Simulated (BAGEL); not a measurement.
**O3 (ozone): B3LYP/6-31G(d) (density fitting with qzvpp-jkfit, spherical functions)**

We compute a single-point energy of O3 (ozone). 

The calculation is run with BAGEL 1.2.2.

9 further runs of the same task are left out: 3 that didn't finish, 6 set aside as unsound or not needed.

**The experiment to reproduce.**

From NIST CCCBDB, for the gas: dipole moment 0.53 D.

How close the calculation comes is told below.

### 1 Starting point

The species is O3 (3 atoms), meant as a singlet with charge 0. SMILES: `O=[O+][O-]`. The shape is that of a PBE0-D4/def2-TZVP optimisation.

Bond lengths: O1–O2 1.238 Å, O2–O3 1.238 Å. Angles: O1–O2–O3 118.4°.

### 2 A single-point energy at B3LYP/6-31G(d) (density fitting with qzvpp-jkfit, spherical functions)

The input, calc.json:

```json
{ "bagel" : [

{
  "title" : "molecule",
  "basis" : "6-31gs.json",
  "df_basis" : "qzvpp-jkfit",
  "angstrom" : true,
  "geometry" : [
    { "atom" : "O", "xyz" : [       0.848700,      -0.535900,       0.409500 ] },
    { "atom" : "O", "xyz" : [      -0.228900,      -0.317600,      -0.159400 ] },
    { "atom" : "O", "xyz" : [      -0.619800,       0.853500,      -0.250100 ] }
  ]
},

{ "title" : "ks", "xc_func" : "b3lyp" },

{ "title" : "print", "file" : "orbitals.molden", "orbitals" : true }

]}
```

The basis set 6-31G* is read from a file made from the Basis Set Exchange's data (not shown).

Started as:

```sh
$ BAGEL_NUM_THREADS=1 BAGEL calc.json > calc.out
```

The program printed:

```text
* using 1 threads per process

  ===============================================================
  ===============================================================

  *** Geometry ***

  { "atom" : "O", "xyz" : [      1.603811,     -1.012704,      0.773843 ] },
  { "atom" : "O", "xyz" : [     -0.432558,     -0.600177,     -0.301222 ] },
  { "atom" : "O", "xyz" : [     -1.171252,      1.612881,     -0.472621 ] },

  Number of auxiliary basis functions:      231

  Since a DF basis is specified, we compute 2- and 3-index integrals:
    o Being stored without compression. Storage requirement is 0.003 GB

  Number of basis functions:       42
  Number of electrons      :       24

    * METHOD: MOLECULE                             0.06

  *** Kohn-Sham DFT ***

    * Removing 3869 points whose weight is below 1.00e-10
    * Grid points: 40849

  === Nuclear Repulsion ===
    70.6416483284

       - DIIS with orbital gradients will be used.

  === KS iteration (b3lyp / 6-31gs.json) ===
      0       -210.63384461          0.19196472           0.10
      1       -212.15546722          0.29021818           0.07
      2       -211.64154863          0.28288866           0.05
      3       -223.76478569          0.11945745           0.06
      4       -224.59044043          0.07735538           0.06
      5       -224.41488580          0.08220365           0.07
      6       -225.37953923          0.01488776           0.05
      7       -225.39557454          0.00567613           0.05
      8       -225.39875365          0.00254079           0.05
      9       -225.39949404          0.00082546           0.05
     10       -225.39958228          0.00015616           0.05
     11       -225.39958535          0.00001821           0.05
     12       -225.39958539          0.00000352           0.06
     13       -225.39958539          0.00000101           0.06
     14       -225.39958539          0.00000007           0.06
     15       -225.39958539          0.00000003           0.06
     16       -225.39958539          0.00000001           0.07
    * SCF iteration converged.

    * Permanent dipole moment:
           (    0.134797,     0.187015,     0.093867) a.u.

    * METHOD: KS                                   1.17

    * METHOD: PRINT                                0.01

  ===============================================================
```

Run time: 1.6 s. Hardware: 1 thread of Intel Xeon Platinum 8488C (Sapphire Rapids), shared host; peak memory 0.11 GiB.

### 3 Outcome

Level: B3LYP/6-31G* (density fitting with qzvpp-jkfit, spherical functions).

| quantity | value |
| --- | --- |
| total energy | -225.39959 Eh |
| dipole moment | 0.63 D |
| HOMO energy | -8.97 eV |
| LUMO energy | -4.73 eV |
| HOMO–LUMO gap | 4.24 eV |

**Reading.** The measured dipole moment is 0.53 D (NIST CCCBDB); the computed value is 0.10 D (19 %) too high.
